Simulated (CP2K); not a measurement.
# SCl2O2 (sulfuryl chloride): AM1

What is the energy difference between two shapes of SCl2O2 (sulfuryl chloride) at AM1? 

The results are computed with CP2K 2026.2.

5 further runs of the same task are left out: 5 that didn't finish.

**Experimental background.**

NIST CCCBDB quotes, for the gas: dipole moment 1.81 D.

How close the calculation comes is told below.

## (1) The structure to begin with

The species is SCl2O2 (5 atoms), meant as a singlet with charge 0. SMILES: `O=S(=O)(Cl)Cl`. Geometry: relaxed at PBE0-D4/def2-TZVP.

Bond lengths: O1–S2 1.415 Å, S2–O3 1.416 Å, S2–Cl4 2.013 Å, S2–Cl5 2.013 Å. Angles: O1–S2–O3 123.0°, O1–S2–Cl4 107.8°, O1–S2–Cl5 107.8°, O3–S2–Cl4 107.8°, O3–S2–Cl5 107.8°, Cl4–S2–Cl5 100.5°.

## (2) The energy at AM1

Input file run.inp:

```
&GLOBAL
   PROJECT run
   RUN_TYPE ENERGY
   PRINT_LEVEL MEDIUM
&END GLOBAL
&FORCE_EVAL
   METHOD Quickstep
   &DFT
      &QS
         METHOD AM1
         EPS_DEFAULT 1.0E-10
         &SE
            &COULOMB
               CUTOFF [angstrom] 50
               RC_RANGE [angstrom] 0
            &END COULOMB
            &EXCHANGE
               CUTOFF [angstrom] 50
               RC_RANGE [angstrom] 0
            &END EXCHANGE
         &END SE
      &END QS
      &POISSON
         PERIODIC NONE
         POISSON_SOLVER ANALYTIC
      &END POISSON
      &SCF
         SCF_GUESS ATOMIC
         EPS_SCF 1.0E-07
         MAX_SCF 30
         &OT
            MINIMIZER DIIS
            PRECONDITIONER FULL_ALL
         &END OT
         &OUTER_SCF
            EPS_SCF 1.0E-07
            MAX_SCF 8
         &END OUTER_SCF
      &END SCF
      &PRINT
         &MOMENTS
            PERIODIC F
            REFERENCE COM
            MAX_MOMENT 1
         &END MOMENTS
         &MO_CUBES
            NLUMO 1
            NHOMO -1
            WRITE_CUBE F
         &END MO_CUBES
         &HIRSHFELD OFF
         &END HIRSHFELD
      &END PRINT
   &END DFT
   &SUBSYS
      ! box in angstrom
      &CELL
         ABC 10.2 10.6 10.8
         PERIODIC NONE
      &END CELL
      &COORD
         O      0.866100     0.300300    -1.246600
         S     -0.068500     0.126800    -0.197800
         O     -1.381700     0.653700    -0.241000
         Cl    -0.209600    -1.845200     0.179900
         Cl     0.793700     0.764400     1.505600
      &END COORD
      &TOPOLOGY
         &CENTER_COORDINATES
         &END CENTER_COORDINATES
      &END TOPOLOGY
   &END SUBSYS
&END FORCE_EVAL
```

On the command line:

```
$ OMP_NUM_THREADS=1 cp2k.psmp -i run.inp -o run.out
```

Standard output, shortened:

```text
CP2K| version string:                                       CP2K version 2026.2
[...]
 GLOBAL| Method name                                                        CP2K
[...]
 GLOBAL| Run type                                                         ENERGY
[...]
                             - Atoms:                                          5
[...]
                             - Spherical basis functions:                     20
[...]
 Number of electrons:                                                         32
[...]
     1 OT DIIS     0.15E+00    0.0     0.28616748       -54.8527011637 -5.49E+01
[...]
     9 OT DIIS     0.15E+00    0.0     0.00000009       -58.1318438363 -9.92E-12
  *** SCF run converged in     9 steps ***
  Core-core repulsion energy [eV]:                           2373.99251795103737
  Core Hamiltonian energy [eV]:                             -2650.30030399771249
  Two-electron integral energy [eV]:                        -2611.08026174528413
  Electronic energy [eV]:                                   -3955.84043487035433
  Total energy [eV]:                                        -1581.84791691931696
  Atomic reference energy [eV]:                              1578.88716681749065
  Heat of formation [kcal/mol]:                               -68.27652475100177
[...]
 SE_DIPOLE| Moment [Debye]          0.00065128      -0.00178925       0.00415763
 SE_DIPOLE| Derivative [a.u.]       0.00000000       0.00000000       0.00000000
 *** WARNING in qs_scf_post_se.F:140 :: Printing of MO cube files not ***
 *** implemented for Semi-Empirical method.                           ***
 ENERGY| Total FORCE_EVAL ( QS ) energy [hartree]            -58.131843836313656
[...]
```

Wall time 0.52 s (1 thread of Arm Neoverse V1, shared host).

## (3) The distorted shape

Input file calc.inp:

```
&GLOBAL
    PROJECT_NAME calc
    RUN_TYPE ENERGY
    PRINT_LEVEL MEDIUM
&END GLOBAL

&FORCE_EVAL
    METHOD QUICKSTEP
    &DFT
        # Quickstep
        &QS
            METHOD AM1
            EPS_DEFAULT 1.0E-10
            &SE
                &COULOMB
                    CUTOFF [angstrom] 50
                    RC_RANGE [angstrom] 0
                &END COULOMB
                &EXCHANGE
                    CUTOFF [angstrom] 50
                    RC_RANGE [angstrom] 0
                &END EXCHANGE
            &END SE
        &END QS
        # no periodic images
        &POISSON
            PERIODIC NONE
            POISSON_SOLVER ANALYTIC
        &END POISSON
        &SCF
            SCF_GUESS ATOMIC
            EPS_SCF 1.0E-07
            MAX_SCF 30
            &OT
                MINIMIZER DIIS
                PRECONDITIONER FULL_ALL
            &END OT
            &OUTER_SCF
                EPS_SCF 1.0E-07
                MAX_SCF 8
            &END OUTER_SCF
        &END SCF
        # extra output
        &PRINT
            &MOMENTS
                PERIODIC F
                REFERENCE COM
                MAX_MOMENT 1
            &END MOMENTS
            &MO_CUBES
                NLUMO 1
                NHOMO -1
                WRITE_CUBE F
            &END MO_CUBES
            &HIRSHFELD OFF
            &END HIRSHFELD
        &END PRINT
    &END DFT
    # atoms, cell and kinds
    &SUBSYS
        # vacuum box
        &CELL
            ABC 10.2 10.6 10.8
            PERIODIC NONE
        &END CELL
        &COORD
            O      0.858687     0.268236    -1.258315
            S     -0.065450     0.131832    -0.219404
            O     -1.356393     0.622552    -0.247804
            Cl    -0.224385    -1.864878     0.154952
            Cl     0.784189     0.747031     1.501499
        &END COORD
        &TOPOLOGY
            &CENTER_COORDINATES
            &END CENTER_COORDINATES
        &END TOPOLOGY
    &END SUBSYS
&END FORCE_EVAL
```

On the command line:

```
$ OMP_NUM_THREADS=1 cp2k.psmp -i calc.inp > calc.out 2>&1
```

Standard output, shortened:

```text
CP2K| version string:                                       CP2K version 2026.2
[...]
 GLOBAL| Method name                                                        CP2K
[...]
 GLOBAL| Run type                                                         ENERGY
[...]
                             - Atoms:                                          5
[...]
                             - Spherical basis functions:                     20
[...]
 Number of electrons:                                                         32
[...]
     1 OT DIIS     0.15E+00    0.0     0.28662558       -54.8222582877 -5.48E+01
[...]
     9 OT DIIS     0.15E+00    0.0     0.00000007       -58.1317402482 -5.37E-12
  *** SCF run converged in     9 steps ***
  Core-core repulsion energy [eV]:                           2384.24524175438637
  Core Hamiltonian energy [eV]:                             -2653.14238811972200
  Two-electron integral energy [eV]:                        -2625.89590355622340
  Electronic energy [eV]:                                   -3966.09033989783393
  Total energy [eV]:                                        -1581.84509814344710
  Atomic reference energy [eV]:                              1578.88716681749065
  Heat of formation [kcal/mol]:                               -68.21152223007780
[...]
 SE_DIPOLE| Moment [Debye]         -0.02269490      -0.47858969       0.18671932
 SE_DIPOLE| Derivative [a.u.]       0.00000000       0.00000000       0.00000000
 *** WARNING in qs_scf_post_se.F:140 :: Printing of MO cube files not ***
 *** implemented for Semi-Empirical method.                           ***
 ENERGY| Total FORCE_EVAL ( QS ) energy [hartree]            -58.131740248201979
[...]
```

Wall time 0.52 s (1 thread of Arm Neoverse V1, shared host).

## (4) What came out

Level: AM1.

```
                              quantity           value
             first shape: total energy    -58.13184 Eh
            first shape: dipole moment          0.00 D
        first shape: heat of formation  -68.3 kcal/mol
         distorted shape: total energy    -58.13174 Eh
        distorted shape: dipole moment          0.51 D
    distorted shape: heat of formation  -68.2 kcal/mol
energy change with the atoms displaced        0.003 eV
```

What this shows: With the atoms displaced the energy rises by 0.00 eV (0.1 kcal/mol). The first shape isn't relaxed at this level, so the change isn't measured from a minimum. The measured dipole moment is 1.81 D (NIST CCCBDB); the computed value is 1.81 D (100 %) too low.
